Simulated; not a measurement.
Task: WSe2 in space group P6_3/mmc (No. 194; W on 2c, Se on 4f) is relaxed with DFT-r²SCAN with PAW potentials. What lattice parameters of the conventional cell result?

Result: a = 3.315 Å, c = 13.720 Å.

Task: Give the free coordinates with the occupied sites.

Result: In one choice of origin and axes:

| atom | site | symmetry | x | y | z |
|---|---|---|---|---|---|
| W | 2c | -6m2 | 0.3333 | 0.6667 | 0.2500 |
| Se | 4f | 3m. | 0.6667 | 0.3333 | 0.1289 |

Task: Is it a metal or does it have a gap at this level?

Result: A gap of 1.33 eV, indirect.

Measured, for comparison: gap (eV) 1.20 [bulk 2H; room temperature; as given in Carlos M. O. Bastos, Rafael Besse, Juarez L. F. Da Silva et al., Physical Review Materials (2019), arXiv:1903.08112] against 1.33 (no spin–orbit coupling); a (Å) 3.282 [room temperature; 300 K; as given in arXiv:1605.07067] against 3.315; c (Å) 12.960 [room temperature; 300 K; as given in arXiv:1605.07067] against 13.720. The calculation is for a static lattice.

Symmetry was held in the r²SCAN relaxation. No spin polarisation was allowed. A crystal of weakly bound layers computed without a dispersion correction: the cell and the soft elastic constants depend strongly on that. Spin–orbit coupling is left out wherever it is not named.

Potentials: the earlier of the program's two PAW sets. The files were generated under PBE; for other functionals the program regenerates the frozen cores, and for LDA and PBEsol the local potential too.
